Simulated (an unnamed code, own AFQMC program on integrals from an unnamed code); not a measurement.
# SiNH (singlet): quantum Monte Carlo beside coupled cluster at distance Si1–N2 = 2.109 Å, cc-pVDZ

How near does AFQMC come to the top of the ladder for SiNH (singlet)?

Method: cc-pVDZ, frozen cores; program: unnamed code, Gaussian basis, and an in-house AFQMC program on its integrals; all values are calculated.

To be run: PBE (unrestricted); r2SCAN (unrestricted); PBE0 (unrestricted); B3LYP (unrestricted); wB97M-V (unrestricted); B2PLYP (unrestricted); CCSD(T) on RHF; CCSDT(Q) on RHF; Phaseless AFQMC, single-determinant trial on RHF; Phaseless AFQMC, CISD trial on RHF; UHF; CCSD(T) on UHF; CCSDT(Q) on UHF; Phaseless AFQMC, CISD trial on UHF; Phaseless AFQMC, single-determinant trial on UHF; Phaseless AFQMC, CISD trial on UHF.

14 further runs of the same task are left out: 14 that didn't finish.

## Step 1: The system

The geometry derives from a PBE0/def2-TZVP stationary point (not a proven minimum). One bond is set to the value named and the two fragments are kept rigid.

3 atoms, charge 0, spin multiplicity 1.

Atoms are counted from 1 here; the program's logs count them from 0.

Bond lengths: Si1–H3 1.487 Å.

## Step 2: PBE (unrestricted)

The input, in.yaml:

```yaml
crystal:
  periodic: [false, false, false]
  atoms:
    - {symbol: Si, position_ang: [0.000000, 0.000000, 0.207283]}
    - {symbol: N, position_ang: [0.000000, 0.000000, -1.901717]}
    - {symbol: H, position_ang: [0.000000, 0.000000, 1.694435]}
basis:
  gaussian: {orbitals: cc-pVDZ}
magnetization: {spin_polarized: true, initial_magnetization: 0}
hamiltonian: {xc: {name: PBE}}
output: {orbitals: {seedname: orbitals}}
```

Run with:

```
$ dft run in.yaml --threads 1 --pin off --events-out ev --progress --plain --max-ram 1382MiB
```

Standard output:

```text
Functional definition: PBE
  name "PBE"
  cite "Perdew, Burke & Ernzerhof, Phys. Rev. Lett. 77, 3865 (1996) doi:10.1103/PhysRevLett.77.3865"
  parent pbe
  parameter kappa = 0.804
  parameter beta = 0.06672455060314922
  exchange = pbe_x(kappa = kappa, mu = beta*pi^2/3)
  correlation = pbe_c(beta = beta)
365 factors; integrals over basis functions are off by at most 1.0e-3 eV
mean field evaluation 1: about -9350.4690 eV, gradient 6.0e1 eV
mean field evaluation 2: about -9157.1077 eV, gradient 1.2e2 eV
mean field evaluation 4: about -9365.7724 eV, gradient 3.4e1 eV
mean field evaluation 8: about -9371.8178 eV, gradient 1.0e0 eV
mean field evaluation 16: about -9371.8212 eV, gradient 8.5e-5 eV
mean field evaluation 32: about -9369.5276 eV, gradient 2.1e1 eV
mean field evaluation 64: about -9371.9917 eV, gradient 1.6e-5 eV
mean field evaluation 96: about -9371.5476 eV, gradient 4.7e0 eV
mean field evaluation 128: about -9369.6902 eV, gradient 6.0e0 eV
mean field -9371.99169126 eV, -344.4143420898 hartree, gradient 3.7e-5 eV, S^2 0.842279; 14 other end points of the search recorded, 0 dependent functions left out
reference -9371.99171844 eV, -344.4143430886 hartree; 11, 11 occupied and 26, 26 virtual orbitals, 365 factors
Total energy: -9371.99171844 eV, -344.4143430886 hartree
```

It took 7.5 s on 1 thread of Arm Neoverse N1, shared host.

From the report: ⟨S²⟩ of the determinant 0.842 (pure singlet: 0.00). The determinant is far from a pure spin state, so its energy mixes those of several spin states (harmless only where they are near-degenerate, as at dissociation).

## Step 3: r2SCAN (unrestricted)

Edit in.yaml of step 2 so:

```diff
@@ -9,3 +9,2 @@
 magnetization: {spin_polarized: true, initial_magnetization: 0}
-hamiltonian: {xc: {name: PBE}}
-output: {orbitals: {seedname: orbitals}}
+hamiltonian: {xc: {name: r2SCAN}}
```

Same command.

Standard output, shortened:

```text
Functional definition: r2SCAN
  name "r2SCAN"
  cite "Furness, Kaplan, Ning, Perdew & Sun, J. Phys. Chem. Lett. 11, 8208 (2020) doi:10.1021/acs.jpclett.0c02405"
  cite "Furness, Kaplan, Ning, Perdew & Sun, J. Phys. Chem. Lett. 11, 9248 (2020) doi:10.1021/acs.jpclett.0c03077"
  parent r2scan
[...]
365 factors; integrals over basis functions are off by at most 1.0e-3 eV
[...]
mean field -9376.15168479 eV, -344.5672190322 hartree, gradient 6.9e-5 eV, S^2 1.405669; 6 other end points of the search recorded, 0 dependent functions left out
reference -9376.15169350 eV, -344.5672193523 hartree; 11, 11 occupied and 26, 26 virtual orbitals, 365 factors
Total energy: -9376.15169350 eV, -344.5672193523 hartree
```

Run time: 14 s. Hardware: 1 thread of Arm Neoverse N1, shared host.

From the report: ⟨S²⟩ of the determinant 1.406 (pure singlet: 0.00). The determinant is far from a pure spin state, so its energy mixes those of several spin states (harmless only where they are near-degenerate, as at dissociation).

## Step 4: PBE0 (unrestricted)

Edit in.yaml of step 3 so:

```diff
@@ -9,2 +9,3 @@
 magnetization: {spin_polarized: true, initial_magnetization: 0}
-hamiltonian: {xc: {name: r2SCAN}}
+hamiltonian: {xc: {name: PBE0}}
+output: {orbitals: {seedname: orbitals}}
```

Same command.

Standard output, shortened:

```text
Functional definition: PBE0
  name "PBE0"
  cite "Adamo & Barone, J. Chem. Phys. 110, 6158 (1999) doi:10.1063/1.478522"
  cite "Perdew, Burke & Ernzerhof, Phys. Rev. Lett. 77, 3865 (1996) doi:10.1103/PhysRevLett.77.3865"
  parent pbe
[...]
365 factors; integrals over basis functions are off by at most 1.0e-3 eV
[...]
mean field -9372.32139989 eV, -344.4264586583 hartree, gradient 1.2e-5 eV, S^2 1.453343; 6 other end points of the search recorded, 0 dependent functions left out
reference -9372.32142059 eV, -344.4264594191 hartree; 11, 11 occupied and 26, 26 virtual orbitals, 365 factors
Total energy: -9372.32142059 eV, -344.4264594191 hartree
```

Wall time 6.5 s (1 thread of Arm Neoverse N1, shared host).

From the report: ⟨S²⟩ of the determinant 1.453 (pure singlet: 0.00). The determinant is far from a pure spin state, so its energy mixes those of several spin states (harmless only where they are near-degenerate, as at dissociation).

## Step 5: B3LYP (unrestricted)

Edit in.yaml of step 4 so:

```diff
@@ -9,3 +9,2 @@
 magnetization: {spin_polarized: true, initial_magnetization: 0}
-hamiltonian: {xc: {name: PBE0}}
-output: {orbitals: {seedname: orbitals}}
+hamiltonian: {xc: {name: B3LYP}}
```

Launched as before.

Standard output, shortened:

```text
Functional definition: B3LYP
  name "B3LYP"
  cite "Stephens, Devlin, Chabalowski & Frisch, J. Phys. Chem. 98, 11623 (1994) doi:10.1021/j100096a001"
  cite "Becke, Phys. Rev. A 38, 3098 (1988) doi:10.1103/PhysRevA.38.3098"
  cite "Lee, Yang & Parr, Phys. Rev. B 37, 785 (1988) doi:10.1103/PhysRevB.37.785"
  cite "Vosko, Wilk & Nusair, Can. J. Phys. 58, 1200 (1980) doi:10.1139/p80-159"
[...]
365 factors; integrals over basis functions are off by at most 1.0e-3 eV
[...]
mean field -9377.94703239 eV, -344.6331968395 hartree, gradient 1.9e-5 eV, S^2 1.201427; 8 other end points of the search recorded, 0 dependent functions left out
reference -9377.94720992 eV, -344.6332033635 hartree; 11, 11 occupied and 26, 26 virtual orbitals, 365 factors
Total energy: -9377.94720992 eV, -344.6332033635 hartree
```

Run time: 7.5 s. Hardware: 1 thread of Arm Neoverse N1, shared host.

From the report: ⟨S²⟩ of the determinant 1.201 (pure singlet: 0.00). The determinant is far from a pure spin state, so its energy mixes those of several spin states (harmless only where they are near-degenerate, as at dissociation).

## Step 6: wB97M-V (unrestricted)

Edit in.yaml of step 5 so:

```diff
@@ -9,2 +9,3 @@
 magnetization: {spin_polarized: true, initial_magnetization: 0}
-hamiltonian: {xc: {name: B3LYP}}
+hamiltonian: {xc: {name: wB97M-V}}
+output: {orbitals: {seedname: orbitals}}
```

Same command.

Standard output, shortened:

```text
Functional definition: wB97M-V
  name "wB97M-V"
  cite "Mardirossian & Head-Gordon, J. Chem. Phys. 144, 214110 (2016) doi:10.1063/1.4952647"
  cite "Becke, J. Chem. Phys. 107, 8554 (1997) doi:10.1063/1.475007"
  cite "Vydrov & Van Voorhis, J. Chem. Phys. 133, 244103 (2010) doi:10.1063/1.3521275"
  # Of w^i u^j: cxij and so on, Table III.
[...]
  gx(w, u) = 1 - cx + cx01*u + cx10*w
  gss(w, u) = css00 + css04*u^4 + css10*w + css20*w^2 + css43*w^4*u^3
  gos(w, u) = cos00 + cos10*w + (cos20 + cos21*u)*w^2 + (cos60 + cos61*u)*w^6
[...]
      + integral(e_c_pw_mod_opposite_spin*gos(b97_w_opposite, b97_u_opposite)) + vv10(b, c)
365 factors; integrals over basis functions are off by at most 1.0e-3 eV
113 factors; integrals over basis functions are off by at most 1.3e-5 eV
[...]
mean field -9375.96359459 eV, -344.5603068449 hartree, gradient 5.8e-5 eV, S^2 1.371280; 8 other end points of the search recorded, 0 dependent functions left out
reference -9375.96362214 eV, -344.5603078572 hartree; 11, 11 occupied and 26, 26 virtual orbitals, 365 factors
Total energy: -9375.96362214 eV, -344.5603078572 hartree
```

It took 28 s on 1 thread of Arm Neoverse N1, shared host.

From the report: ⟨S²⟩ of the determinant 1.371 (pure singlet: 0.00). The determinant is far from a pure spin state, so its energy mixes those of several spin states (harmless only where they are near-degenerate, as at dissociation).

## Step 7: B2PLYP (unrestricted)

Edit in.yaml of step 6 so:

```diff
@@ -9,3 +9,3 @@
 magnetization: {spin_polarized: true, initial_magnetization: 0}
-hamiltonian: {xc: {name: wB97M-V}}
-output: {orbitals: {seedname: orbitals}}
+hamiltonian: {xc: {name: B2PLYP}}
+correlation: {electrons: outside_noble_gas}
```

Launched as before.

Standard output, shortened:

```text
Functional definition: B2PLYP
  name "B2PLYP"
  cite "Grimme, J. Chem. Phys. 124, 034108 (2006) doi:10.1063/1.2148954"
  cite "Becke, Phys. Rev. A 38, 3098 (1988) doi:10.1103/PhysRevA.38.3098"
  cite "Lee, Yang & Parr, Phys. Rev. B 37, 785 (1988) doi:10.1103/PhysRevB.37.785"
[...]
365 factors; integrals over basis functions are off by at most 1.0e-3 eV
[...]
mean field -9370.64504027 eV, -344.3648535785 hartree, gradient 1.5e-6 eV, S^2 1.868959; 8 other end points of the search recorded, 0 dependent functions left out
6 core orbitals not correlated: weight in the atoms' cores, before any rotation towards them, 1.000 or more for the frozen orbitals, at most 0.000 for the correlated occupied ones
reference -9370.64515002 eV, -344.3648576118 hartree; 5, 5 occupied and 26, 26 virtual orbitals, 365 factors
second order -6.40270241 eV of doubles, -0.00000000 eV of singles
Total energy: -9372.37387967 eV, -344.4283872547 hartree
```

It took 8.5 s on 1 thread of Arm Neoverse N1, shared host.

From the report: ⟨S²⟩ of the determinant 1.869 (pure singlet: 0.00). The determinant is far from a pure spin state, so its energy mixes those of several spin states (harmless only where they are near-degenerate, as at dissociation).

## Step 8: CCSD(T) on RHF

Edit in.yaml of step 7 so:

```diff
@@ -8,4 +8,3 @@
   gaussian: {orbitals: cc-pVDZ}
-magnetization: {spin_polarized: true, initial_magnetization: 0}
-hamiltonian: {xc: {name: B2PLYP}}
-correlation: {electrons: outside_noble_gas}
+magnetization: {spin_polarized: false}
+correlation: {method: ccsd_t, electrons: outside_noble_gas, hamiltonian_folder: ham}
```

The command is unchanged.

Standard output, shortened:

```text
Functional definition: HF
  name "HF"
  cite "Fock, Z. Phys. 61, 126 (1930) doi:10.1007/BF01340294"
  parent pbe
[...]
365 factors; integrals over basis functions are off by at most 1.0e-3 eV
[...]
mean field -9351.31472302 eV, -343.6544775221 hartree, gradient 7.1e-6 eV, S^2 0.000000; 9 other end points of the search recorded, 0 dependent functions left out; unrestricted orbitals would lower it
[...]
determinant -9351.31472302 eV, -343.6544775221 hartree, with singles and doubles -9360.63085108 eV, -343.9968389138 hartree
determinant -9348.94069430 eV, -343.5672335759 hartree, with singles and doubles -9356.11084830 eV, -343.8307318753 hartree
determinant -9348.29965187 eV, -343.5436757012 hartree, with singles and doubles -9355.11211577 eV, -343.7940291318 hartree
[...]
unrestricted determinant -9355.37748255 eV, -343.8037811812 hartree, S^2 2.3848
6 core orbitals not correlated: weight in the atoms' cores, before any rotation towards them, 1.000 or more for the frozen orbitals, at most 0.000 for the correlated occupied ones
reference -9351.31472302 eV, -343.6544775221 hartree; 5, 5 occupied and 26, 26 virtual orbitals, 365 factors
second order -8.63810133 eV of doubles, -0.00000000 eV of singles
cycle   1  -9.31868733 eV  change   -2.6e-3 eV  update   7.3e-3
[...]
cycle  10  -9.32655199 eV  change    1.1e-5 eV  update   7.5e-6
perturbative correction -1.16563236 eV, -0.0428361993 hartree
WARN: the results are in doubt because among natural orbitals full CI differs from the method by +0.086 eV
Total energy: -9361.80690737 eV, -344.0400581852 hartree
In doubt: among natural orbitals full CI differs from the method by +0.086 eV
```

Run time: 3.4 s. Hardware: 1 thread of Arm Neoverse N1, shared host.

From the report: correlation -10.4922 eV; T1 0.135; largest double amplitude 0.21. Mind the lines of doubt at the end of the log.

This run also writes the integrals to the folder ham.

## Step 9: CCSDT(Q) on RHF

Edit in.yaml of step 8 so:

```diff
@@ -9,2 +9,2 @@
 magnetization: {spin_polarized: false}
-correlation: {method: ccsd_t, electrons: outside_noble_gas, hamiltonian_folder: ham}
+correlation: {method: ccsdt_q, electrons: outside_noble_gas}
```

The command is unchanged.

Standard output, shortened:

```text
Functional definition: HF
  name "HF"
  cite "Fock, Z. Phys. 61, 126 (1930) doi:10.1007/BF01340294"
  parent pbe
[...]
660 factors; integrals over basis functions are off by at most 1.5e-7 eV
[...]
mean field -9351.31479516 eV, -343.6544801734 hartree, gradient 7.1e-6 eV, S^2 0.000000; 9 other end points of the search recorded, 0 dependent functions left out; unrestricted orbitals would lower it
determinant -9351.31479516 eV, -343.6544801734 hartree, with singles and doubles -9360.63088449 eV, -343.9968401414 hartree
determinant -9348.94071754 eV, -343.5672344299 hartree, with singles and doubles -9356.11088047 eV, -343.8307330577 hartree
determinant -9348.29969557 eV, -343.5436773071 hartree, with singles and doubles -9355.11203382 eV, -343.7940261201 hartree
[...]
unrestricted determinant -9355.37751299 eV, -343.8037822996 hartree, S^2 2.3848
6 core orbitals not correlated: weight in the atoms' cores, before any rotation towards them, 1.000 or more for the frozen orbitals, at most 0.000 for the correlated occupied ones
reference -9351.31479516 eV, -343.6544801734 hartree; 5, 5 occupied and 26, 26 virtual orbitals, 660 factors
second order -8.63812106 eV of doubles, -0.00000000 eV of singles
cycle   1  -7.16594783 eV  change     1.5e0 eV  update   4.4e-1
[...]
cycle  22  -10.34042562 eV  change   -1.3e-7 eV  update   9.8e-7
perturbative correction -0.36448601 eV, -0.0133946137 hartree
Total energy: -9362.01970679 eV, -344.0478784195 hartree
```

Wall time 8 s (1 thread of Arm Neoverse N1, shared host).

From the report: correlation -10.7049 eV; T1 0.139; largest double amplitude 0.31.

## Step 10: Phaseless AFQMC, single-determinant trial on RHF

It reads the integrals that the CCSD(T) run on this determinant wrote.

Run with:

```
$ afqmc ham --method phaseless --trial hf --walkers 120 --populations 1 --least-time 40 --time-step 0.005 --steps-per-block 20 --equilibration-blocks 160 --max-blocks 600 --target-error 0.00228 --factor-cut 1e-05 --seed 8964 --taylor-order 6
```

Standard output:

```text
orbitals 31  electrons 5 5  factors 214 of 365
reference energy -343.65447752 Eh
CCSD correlation -0.34274378 Eh in 16 cycles, weight of the determinant in the CISD state 0.5657
energy of the start -343.654478 Eh
 block  time / (1/Eh)  mean weight  energy / Eh
     1     0.100  1.0015  -343.706910
     2     0.200  1.0035  -343.753217
     3     0.300  1.0026  -343.775384
     4     0.400  1.0018  -343.816473
     5     0.500  1.0016  -343.831873
     6     0.600  0.9992  -343.839453
     7     0.700  0.9991  -343.851116
     8     0.800  1.0018  -343.904450
     9     0.900  0.9989  -343.897707
    10     1.000  1.0019  -343.939984
    20     2.000  0.9986  -343.904093
    39     3.900  1.0028  -344.054636
    58     5.800  0.9987  -344.111955
    77     7.700  1.0026  -344.182859
    96     9.600  0.9998  -343.999653
   115    11.500  0.9990  -344.052990
   134    13.400  1.0009  -344.142660
   153    15.300  1.0027  -343.990823
   172    17.200  0.9968  -343.959568
   191    19.100  0.9994  -343.991838
   210    21.000  0.9998  -343.986240
   229    22.900  1.0034  -344.086335
   248    24.800  0.9994  -344.084482
   267    26.700  1.0013  -343.960323
   286    28.600  1.0010  -344.017321
   305    30.500  1.0005  -343.956007
   324    32.400  0.9996  -344.041320
   343    34.300  0.9993  -343.949884
   362    36.200  0.9987  -344.004942
   381    38.100  1.0000  -343.956676
   400    40.000  1.0001  -343.990695
   419    41.900  1.0010  -344.109537
   438    43.800  1.0011  -344.059538
   457    45.700  0.9961  -344.018656
   476    47.600  0.9991  -343.984222
   495    49.500  1.0005  -343.982576
   514    51.400  0.9987  -343.990001
   533    53.300  1.0030  -343.960513
   552    55.200  0.9976  -344.014218
   571    57.100  0.9996  -343.930123
   590    59.000  0.9993  -343.926563
   609    60.900  0.9984  -343.954190
   628    62.800  1.0010  -343.970884
   647    64.700  0.9977  -344.051674
   666    66.600  1.0011  -343.995126
   685    68.500  1.0017  -343.958638
   704    70.400  1.0014  -344.039204
   723    72.300  0.9998  -343.950420
   742    74.200  0.9990  -343.939071
blocks merged  error / Eh  count
     1  0.002123  600
     2  0.002806  300
     4  0.003637  150
     8  0.004583  75
    16  0.005815  37
    32  0.006358  18
    64  0.005618  9
energy -343.997461 +/- 0.006358 Eh
```

Energy -9360.6478 ± 0.1730 eV. Caveats: constraint bias not in the error; error above the target; large difference.

## Step 11: Phaseless AFQMC, CISD trial on RHF (settings varied)

It reads the integrals that the CCSD(T) run on this determinant wrote.

Run with:

```
$ afqmc ham --method phaseless --trial cisd --walkers 40 --populations 1 --least-time 40 --time-step 0.5 --steps-per-block 5 --equilibration-blocks 10 --max-blocks 100 --target-error 0.00152 --factor-cut 1e-06 --seed 6503 --taylor-order 8
```

Standard output:

```text
orbitals 31  electrons 5 5  factors 243 of 365
reference energy -343.65447752 Eh
CCSD correlation -0.34274447 Eh in 16 cycles, weight of the determinant in the CISD state 0.5657
energy of the start -343.997222 Eh
 block  time / (1/Eh)  mean weight  energy / Eh
     1     2.500  0.9146  -343.999441
     2     5.000  0.8227  -344.013833
     3     7.500  0.8191  -344.008012
     4    10.000  1.0863  -343.983526
     5    12.500  0.9093  -344.032253
     6    15.000  0.9766  -344.005287
     7    17.500  0.7858  -344.021604
     8    20.000  0.9341  -344.128020
     9    22.500  0.9989  -344.004659
    10    25.000  0.8811  -344.053041
    11    27.500  1.2824  -343.998498
    13    32.500  0.7582  -344.001965
    15    37.500  1.0371  -344.028357
    17    42.500  1.6374  -343.980074
    19    47.500  0.9111  -344.149504
    21    52.500  1.1458  -344.001245
    23    57.500  0.7279  -344.042436
    25    62.500  1.1466  -343.998231
    27    67.500  0.7898  -343.991190
    29    72.500  0.8426  -344.024147
    31    77.500  1.0182  -344.092249
    33    82.500  0.9896  -344.061943
    35    87.500  0.9559  -344.008374
    37    92.500  0.9828  -344.086629
    39    97.500  0.7314  -343.997841
    41   102.500  1.0436  -344.017267
    43   107.500  1.0258  -343.986693
    45   112.500  0.9818  -344.017735
    47   117.500  1.2528  -344.007074
    49   122.500  1.4004  -344.030320
    51   127.500  0.8993  -344.068700
    53   132.500  0.7680  -344.034494
    55   137.500  1.3102  -343.977627
    57   142.500  1.1282  -343.985038
    59   147.500  1.5663  -344.021899
    61   152.500  1.7035  -344.052289
    63   157.500  0.5572  -344.005908
    65   162.500  0.9156  -343.986121
    67   167.500  0.6619  -344.055319
    69   172.500  1.2628  -344.002519
    71   177.500  0.6894  -344.029226
    73   182.500  1.0695  -344.028742
    75   187.500  0.8863  -344.029358
    77   192.500  0.8994  -343.986484
    79   197.500  0.9789  -343.985588
    81   202.500  1.5111  -344.087178
    83   207.500  0.6228  -343.998825
    85   212.500  1.1147  -344.006223
    87   217.500  1.2629  -343.968580
    89   222.500  0.7502  -343.979208
    91   227.500  0.9185  -344.020323
    93   232.500  0.8468  -344.037268
    95   237.500  0.6782  -343.998747
    97   242.500  1.4054  -344.024493
    99   247.500  0.9224  -344.058197
   101   252.500  0.6813  -344.021710
   103   257.500  1.3978  -344.012036
   105   262.500  0.7054  -344.099922
   107   267.500  1.3472  -344.043701
   109   272.500  0.9884  -343.968522
blocks merged  error / Eh  count
     1  0.003414  100
     2  0.003497  50
     4  0.003676  25
     8  0.002912  12
energy -344.019358 +/- 0.003676 Eh
```

Energy -9361.2436 ± 0.1000 eV. The run doesn't count as converged. Caveats: constraint bias not in the error; local energies capped; walkers die often; error above the target; large difference.

## Step 12: UHF

Edit in.yaml of step 9 so:

```diff
@@ -8,3 +8,4 @@
   gaussian: {orbitals: cc-pVDZ}
-magnetization: {spin_polarized: false}
-correlation: {method: ccsdt_q, electrons: outside_noble_gas}
+magnetization: {spin_polarized: true, initial_magnetization: 0}
+hamiltonian: {xc: hf}
+output: {orbitals: {seedname: orbitals}}
```

Run with:

```
$ dft run in.yaml --threads 1 --pin off --events-out ev --progress --plain --max-ram 1382MiB
```

Standard output, shortened:

```text
Functional definition: HF
  name "HF"
  cite "Fock, Z. Phys. 61, 126 (1930) doi:10.1007/BF01340294"
  parent pbe
[...]
365 factors; integrals over basis functions are off by at most 1.0e-3 eV
[...]
mean field -9355.37748255 eV, -343.8037811812 hartree, gradient 1.4e-5 eV, S^2 2.384845; 9 other end points of the search recorded, 0 dependent functions left out
reference -9355.37748255 eV, -343.8037811812 hartree; 11, 11 occupied and 26, 26 virtual orbitals, 365 factors
Total energy: -9355.37748255 eV, -343.8037811812 hartree
```

Wall time 2.3 s (1 thread of Arm Neoverse N1, shared host).

From the report: ⟨S²⟩ of the determinant 2.385 (pure singlet: 0.00). The determinant is far from a pure spin state, so its energy mixes those of several spin states (harmless only where they are near-degenerate, as at dissociation).

(Part 1 of 2 ends here.)
